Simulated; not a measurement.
# Computed properties of Co

Co:
```
Co
1.0
    2.49516     0.00000     0.00000
   -1.24758     2.16087     0.00000
    0.00000     0.00000     4.02931
Co
2
Direct
  0.66667   0.33333   0.25000
  0.33333   0.66667   0.75000
```
The run is spin-polarised; directions of the spins, atom by atom: ↑ ↑.

Space group P6_3/mmc (No. 194), hcp (Mg type); conventional cell a = b = 2.495 Å, c = 4.029 Å, α = β = 90.00°, γ = 120.00°.

Method: PBE in a plane-wave PAW code. Structure relaxed to zero pressure with the same functional. Other levels are named where they apply.

**Cell and energy**

```yaml
volume_per_atom: 10.86 Å³
density: 9.01 g/cm³
```

**Electronic structure**

```yaml
electronic_character: metallic (no gap)
Density of states at the Fermi level: 0.87 states/eV per atom (mean over ±0.08 eV)
```

**Magnetism**

```yaml
magnetic_order: ferromagnetic
net_moment: 1.62 μB per atom
```

Measured values beside these (the calculation is for a static lattice, so differences also hold thermal and zero-point effects unless the basis says static lattice):

| quantity | measured | PBE | basis and source |
|---|---|---|---|
| V (Å³/atom) | 10.96 | 10.86 | static lattice; 0 K; as given in K. Lejaeghere, V. Van Speybroeck, G. Van Oost et al., Critical reviews in solid state and materials sciences (2013), arXiv:1204.2733 |

The PBE relaxation kept the symmetry of its start. Spin order of the final state: ferromagnetic, chosen from 5 collinear starts compared on coarse meshes (ties went to the first, and starts can fall back to one state), not a proven ground state. Textbook magnetic order: ferromagnetic. Axis ratios of metals converge slowly with the k-mesh, so a and c are less sure than the volume.

Potentials: the earlier of the program's two PAW sets.
